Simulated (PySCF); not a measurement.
# BNH4 (SMILES BN): levels of theory compared

We compute a comparison of 5 runs (SVWN5/STO-6G, r2SCAN/STO-6G, BCCD(T)/STO-6G, NEVPT2(2,2)/STO-6G, QCISD(T)/STO-6G) of BNH4. The job is set up through a Python script.

The results are computed with PySCF 2.14.0.

5 further runs of the same task are left out: 5 set aside as unsound or not needed.

## (1) The structure to begin with

The species is BNH4 (6 atoms), meant as a singlet with charge 0. SMILES: `BN`. The coordinates come from a PBE0-D4/def2-TZVP relaxation.

Bond lengths: B1–N2 1.385 Å, B1–H3 1.197 Å, B1–H4 1.197 Å, N2–H5 1.006 Å, N2–H6 1.006 Å. Angles: B1–N2–H5 123.2°, B1–N2–H6 123.2°, N2–B1–H3 119.0°, N2–B1–H4 119.0°, H5–N2–H6 113.5°, H3–B1–H4 122.0°.

## (2) The energy at SVWN5/STO-6G (run 1)

Contents of run.py:

```python
from pyscf import gto, dft

mol = gto.Mole()
mol.atom = '''
B     -0.242263    -1.284258    -0.048377
N      0.276089     1.280100     0.020409
H      0.426700    -2.585145     1.677132
H     -1.345485    -2.132934    -1.831523
H     -0.229791     2.482533    -1.362115
H      1.194307     2.119139     1.457546
'''
mol.max_memory = 1860
mol.verbose = 4
mol.spin = 0
mol.unit = 'bohr'
mol.basis = 'sto-6g'
mol.build()

mf = dft.RKS(mol)
mf.xc = 'svwn'
mf.grids.level = 5
mf.conv_tol = 1e-10
mf.kernel()
if not mf.converged:
    mf = mf.newton().run(mf.mo_coeff, mf.mo_occ)

e_final = mf.e_tot
print('Final energy', e_final)
```

On the command line:

```
$ OMP_NUM_THREADS=1 python run.py
```

What it wrote:

```text
PySCF version 2.14.0

[INPUT] num. atoms = 6
[INPUT] num. electrons = 16
[INPUT] charge = 0
[INPUT] spin (= nelec alpha-beta = 2S) = 0
[INPUT] symmetry False subgroup None
[INPUT] Mole.unit = bohr
[INPUT] Symbol           X                Y                Z      unit          X                Y                Z       unit  Magmom
[INPUT]  1 B     -0.128200058649  -0.679600066542  -0.025600005933 AA   -0.242263000000  -1.284258000000  -0.048377000000 Bohr   0.0
[INPUT]  2 N      0.146100006986   0.677399747699   0.010799977698 AA    0.276089000000   1.280100000000   0.020409000000 Bohr   0.0
[INPUT]  3 H      0.225799915900  -1.367999820924   0.887500034105 AA    0.426700000000  -2.585145000000   1.677132000000 Bohr   0.0
[INPUT]  4 H     -0.711999999635  -1.128700065196  -0.969200232876 AA   -1.345485000000  -2.132934000000  -1.831523000000 Bohr   0.0
[INPUT]  5 H     -0.121600160475   1.313699888957  -0.720800216652 AA   -0.229791000000   2.482533000000  -1.362115000000 Bohr   0.0
[INPUT]  6 H      0.632000047242   1.121400065572   0.771300127068 AA    1.194307000000   2.119139000000   1.457546000000 Bohr   0.0

nuclear repulsion = 32.3160927362255
number of shells = 10
number of NR pGTOs = 84
number of NR cGTOs = 14
basis = sto-6g
ecp = {}

******** <class 'pyscf.dft.rks.RKS'> ********
method = RKS
initial guess = minao
damping factor = 0
level_shift factor = 0
DIIS = <class 'pyscf.scf.diis.CDIIS'>
diis_start_cycle = 1
diis_space = 8
diis_damp = 0
SCF conv_tol = 1e-10
SCF conv_tol_grad = None
SCF max_cycles = 50
direct_scf = True
direct_scf_tol = 1e-13
XC library pyscf.dft.libxc version 7.0.0
    S. Lehtola, C. Steigemann, M. J.T. Oliveira, and M. A.L. Marques.,  SoftwareX 7, 1–5 (2018)
XC functionals = svwn
    P. A. M. Dirac.,  Math. Proc. Cambridge Philos. Soc. 26, 376 (1930)
    F. Bloch.,  Z. Phys. 57, 545 (1929)
    S. H. Vosko, L. Wilk, and M. Nusair.,  Can. J. Phys. 58, 1200 (1980)
radial grids:
    Treutler-Ahlrichs [JCP 102, 346 (1995); DOI:10.1063/1.469408] (M4) radial grids

becke partition: Becke, JCP 88, 2547 (1988); DOI:10.1063/1.454033
pruning grids: <function nwchem_prune>
grids dens level: 5
symmetrized grids: False
atomic radii adjust function: <function treutler_atomic_radii_adjust>
small_rho_cutoff = 0
Set gradient conv threshold to 1e-05
Initial guess from minao.
tot grids = 179432
init E= -80.9747475429421
  HOMO = -0.300226149317701  LUMO = -0.0019037700322268  gap/eV = 8.11777
cycle= 1 E= -80.969756407885  delta_E= 0.00499  |g|= 0.303  |ddm|= 2.76
  HOMO = -0.115924170058764  LUMO = 0.129174987582718  gap/eV = 6.66949
cycle= 2 E= -80.9185521513556  delta_E= 0.0512  |g|= 0.529  |ddm|= 0.897
  HOMO = -0.187655525484083  LUMO = 0.110962933926547  gap/eV = 8.12582
cycle= 3 E= -80.9945121086302  delta_E= -0.076  |g|= 0.0802  |ddm|= 0.659
  HOMO = -0.186795847133098  LUMO = 0.0944653243286171  gap/eV = 7.65351
cycle= 4 E= -80.9973103640932  delta_E= -0.0028  |g|= 0.0101  |ddm|= 0.141
  HOMO = -0.185462524820769  LUMO = 0.096087303512033  gap/eV = 7.66136
cycle= 5 E= -80.9973438965732  delta_E= -3.35e-05  |g|= 0.00252  |ddm|= 0.0145
  HOMO = -0.185919879509666  LUMO = 0.0959639206983816  gap/eV = 7.67045
cycle= 6 E= -80.9973462182748  delta_E= -2.32e-06  |g|= 0.000165  |ddm|= 0.00346
  HOMO = -0.1859431122764  LUMO = 0.095964236530056  gap/eV = 7.67109
cycle= 7 E= -80.9973462277528  delta_E= -9.48e-09  |g|= 2.67e-06  |ddm|= 0.000212
  HOMO = -0.185943479208378  LUMO = 0.0959643888022343  gap/eV = 7.67110
cycle= 8 E= -80.9973462277554  delta_E= -2.64e-12  |g|= 1.36e-07  |ddm|= 3.9e-06
  HOMO = -0.185943427889422  LUMO = 0.0959643791139542  gap/eV = 7.67110
Extra cycle  E= -80.9973462277552  delta_E= 1.71e-13  |g|= 2.78e-07  |ddm|= 5.23e-07
converged SCF energy = -80.9973462277552
Final energy -80.99734622775523
```

Run time: 1.5 s. Hardware: 1 thread of Intel Xeon 6975P-C (Granite Rapids), shared host; peak memory 0.14 GiB.

## (3) The energy at r2SCAN/STO-6G (run 2)

Contents of run.py:

```python
from pyscf import gto, dft

mol = gto.Mole()
mol.atom = [
    ('B', (-0.128200, -0.679600, -0.025600)),
    ('N', (0.146100, 0.677400, 0.010800)),
    ('H', (0.225800, -1.368000, 0.887500)),
    ('H', (-0.712000, -1.128700, -0.969200)),
    ('H', (-0.121600, 1.313700, -0.720800)),
    ('H', (0.632000, 1.121400, 0.771300)),
]
mol.spin = 0
mol.basis = 'sto-6g'
mol.max_memory = 1860
mol.verbose = 3
mol.build()

calc0 = dft.RKS(mol, xc='r2scan')
calc0.conv_tol = 1e-10
calc0.grids.level = 5
calc0.kernel()
if not calc0.converged:
    calc0 = calc0.newton().run(calc0.mo_coeff, calc0.mo_occ)

energy = calc0.e_tot
print('Final energy', energy)
```

On the command line:

```
$ OMP_NUM_THREADS=1 python run.py
```

What it wrote:

```text
converged SCF energy = -81.7401327279936
Final energy -81.7401327279936
```

Run time: 2.2 s. Hardware: 1 thread of Intel Xeon 6975P-C (Granite Rapids), shared host; peak memory 0.18 GiB.

Runs 3 to 4 aren't shown in full; the table further down has their settings and results.

## (4) The energy at QCISD(T)/STO-6G (run 5)

Contents of input.xyz:

```xyz
6

B     -0.128200    -0.679600    -0.025600
N      0.146100     0.677400     0.010800
H      0.225800    -1.368000     0.887500
H     -0.712000    -1.128700    -0.969200
H     -0.121600     1.313700    -0.720800
H      0.632000     1.121400     0.771300
```

Contents of job.py:

```python
# BN
from pyscf import gto, scf, cc

system = gto.Mole()
system.atom = 'input.xyz'
system.basis = 'sto-6g'
system.verbose = 4
system.charge = 0
system.max_memory = 1860
system.build()

myscf = scf.RHF(system)
myscf.conv_tol = 1e-10
myscf.kernel()
if not myscf.converged:
    myscf = myscf.newton().run(myscf.mo_coeff, myscf.mo_occ)

mycc = cc.QCISD(myscf, frozen=2)
mycc.kernel()
e_t = mycc.qcisd_t()
e_tot = mycc.e_tot + e_t
print('E(%s) = %.9f' % ('QCISD(T)', e_tot))
```

On the command line:

```
$ OMP_NUM_THREADS=1 python job.py
```

What it wrote:

```text
PySCF version 2.14.0

[INPUT] num. atoms = 6
[INPUT] num. electrons = 16
[INPUT] charge = 0
[INPUT] spin (= nelec alpha-beta = 2S) = 0
[INPUT] symmetry False subgroup None
[INPUT] Mole.unit = angstrom
[INPUT] Symbol           X                Y                Z      unit          X                Y                Z       unit  Magmom
[INPUT]  1 B     -0.128200000000  -0.679600000000  -0.025600000000 AA   -0.242262889169  -1.284257874254  -0.048376988789 Bohr   0.0
[INPUT]  2 N      0.146100000000   0.677400000000   0.010800000000 AA    0.276088986799   1.280100476780   0.020409042145 Bohr   0.0
[INPUT]  3 H      0.225800000000  -1.368000000000   0.887500000000 AA    0.426700158927  -2.585145338405   1.677131935551 Bohr   0.0
[INPUT]  4 H     -0.712000000000  -1.128700000000  -0.969200000000 AA   -1.345485000690  -2.132933876797  -1.831522559928 Bohr   0.0
[INPUT]  5 H     -0.121600000000   1.313700000000  -0.720800000000 AA   -0.229790696747   2.482533209841  -1.362114590586 Bohr   0.0
[INPUT]  6 H      0.632000000000   1.121400000000   0.771300000000 AA    1.194306910725   2.119138876087   1.457545759877 Bohr   0.0

nuclear repulsion = 32.3160930632083
number of shells = 10
number of NR pGTOs = 84
number of NR cGTOs = 14
basis = sto-6g
ecp = {}

******** <class 'pyscf.scf.hf.RHF'> ********
method = RHF
initial guess = minao
damping factor = 0
level_shift factor = 0
DIIS = <class 'pyscf.scf.diis.CDIIS'>
diis_start_cycle = 1
diis_space = 8
diis_damp = 0
SCF conv_tol = 1e-10
SCF conv_tol_grad = None
SCF max_cycles = 50
direct_scf = True
direct_scf_tol = 1e-13
Set gradient conv threshold to 1e-05
[... 1 set-up line as earlier in the session ...]
init E= -81.3183141811141
  HOMO = -0.285259590842765  LUMO = 0.20832872431333  gap/eV = 13.43122
cycle= 1 E= -81.2278151766986  delta_E= 0.0905  |g|= 0.243  |ddm|= 2.64
  HOMO = -0.342139555713629  LUMO = 0.336975671696136  gap/eV = 18.47967
cycle= 2 E= -81.2493395028154  delta_E= -0.0215  |g|= 0.0701  |ddm|=  0.4
  HOMO = -0.389423454692638  LUMO = 0.33125195578339  gap/eV = 19.61058
cycle= 3 E= -81.2511736809408  delta_E= -0.00183  |g|= 0.0212  |ddm|= 0.108
  HOMO = -0.381931875760551  LUMO = 0.329839080077535  gap/eV = 19.36827
cycle= 4 E= -81.2513547722955  delta_E= -0.000181  |g|= 0.00222  |ddm|= 0.0376
  HOMO = -0.381241380136593  LUMO = 0.330671682598105  gap/eV = 19.37214
cycle= 5 E= -81.2513584859043  delta_E= -3.71e-06  |g|= 0.000753  |ddm|= 0.00507
  HOMO = -0.3813516457915  LUMO = 0.330438374959307  gap/eV = 19.36879
cycle= 6 E= -81.2513589157571  delta_E= -4.3e-07  |g|= 8.9e-05  |ddm|= 0.00221
  HOMO = -0.381340317878568  LUMO = 0.330454142556013  gap/eV = 19.36891
cycle= 7 E= -81.2513589207879  delta_E= -5.03e-09  |g|= 6.8e-06  |ddm|= 0.000234
  HOMO = -0.381340980679778  LUMO = 0.330453878308643  gap/eV = 19.36892
cycle= 8 E= -81.2513589208118  delta_E= -2.4e-11  |g|= 9.98e-07  |ddm|= 1.35e-05
  HOMO = -0.381340987826029  LUMO = 0.330453888799186  gap/eV = 19.36893
Extra cycle  E= -81.2513589208123  delta_E= -4.26e-13  |g|= 3.06e-07  |ddm|= 1.62e-06
converged SCF energy = -81.2513589208123

******** <class 'pyscf.cc.qcisd.QCISD'> ********
QCISD nocc = 6, nmo = 12
frozen orbitals 2
max_cycle = 50
direct = 0
conv_tol = 1e-07
conv_tol_normt = 1e-05
diis_space = 6
diis_start_cycle = 0
diis_start_energy_diff = 1e+09
Init t2, MP2 energy = -81.3430107340891  E_corr(MP2) -0.0916518132768672
Init E_corr(QCISD) = -0.0916518132769038
cycle = 1  E_corr(QCISD) = -0.108574503838482  dE = -0.0169226906  norm(t1,t2) = 0.0543785
cycle = 2  E_corr(QCISD) = -0.116169793485526  dE = -0.00759528965  norm(t1,t2) = 0.0224202
cycle = 3  E_corr(QCISD) = -0.121109174988361  dE = -0.0049393815  norm(t1,t2) = 0.0123236
cycle = 4  E_corr(QCISD) = -0.121567741374048  dE = -0.000458566386  norm(t1,t2) = 0.00301849
cycle = 5  E_corr(QCISD) = -0.121371725002607  dE = 0.000196016371  norm(t1,t2) = 0.00111647
cycle = 6  E_corr(QCISD) = -0.121372208692971  dE = -4.83690364e-07  norm(t1,t2) = 0.000109009
cycle = 7  E_corr(QCISD) = -0.121368781796509  dE = 3.42689646e-06  norm(t1,t2) = 2.10116e-05
cycle = 8  E_corr(QCISD) = -0.121368803408227  dE = -2.16117176e-08  norm(t1,t2) = 6.32826e-06
QCISD converged
E(QCISD) = -81.3727277242205  E_corr = -0.1213688034082268
QCISD(T) correction = -0.00149415557921265
E(QCISD(T)) = -81.374221880
```

Wall time 0.48 s (1 thread of Intel Xeon 6975P-C (Granite Rapids), shared host); peak memory 0.1 GiB.

## (5) All runs side by side

```csv
run,level,integration grid,frozen core orbitals,energy (Eh),dipole moment (D) of the reference,HOMO energy (eV),LUMO energy (eV),wall time
1,SVWN5/STO-6G,5,–,-80.997346,2.40,-5.06,2.61,1.5 s
2,r2SCAN/STO-6G,5,–,-81.740133,2.25,-5.38,3.07,2.2 s
3,BCCD(T)/STO-6G,–,2,-81.373698,–,–,–,0.7 s
4,"NEVPT2(2,2)/STO-6G",–,–,-81.349146,1.72,-10.38,8.99,0.6 s
5,QCISD(T)/STO-6G,–,2,-81.374222,1.72,-10.38,8.99,0.48 s
```

## (6) Summary of results

| quantity | value |
| --- | --- |
| run 5: total energy | -81.37422 Eh |
| run 5: dipole moment (Hartree–Fock density) | 1.72 D |
| run 5: HOMO energy (Hartree–Fock orbitals) | -10.38 eV |
| run 5: LUMO energy (Hartree–Fock orbitals) | 8.99 eV |
| run 5: HOMO–LUMO gap (Hartree–Fock orbitals) | 19.37 eV |
| run 5: correlation energy (2 core orbitals frozen) | -122.9 mEh |
| run 5: (T) correction | -1.49 mEh |
| run 5: T1 diagnostic | 0.022 |

**Reading.** Totals of different functionals can't be ranked against each other. In runs 1, 2, 3, 4, 5 the basis is minimal, so the values are rough. All runs together took 5.5 s, the longest 2.2 s.
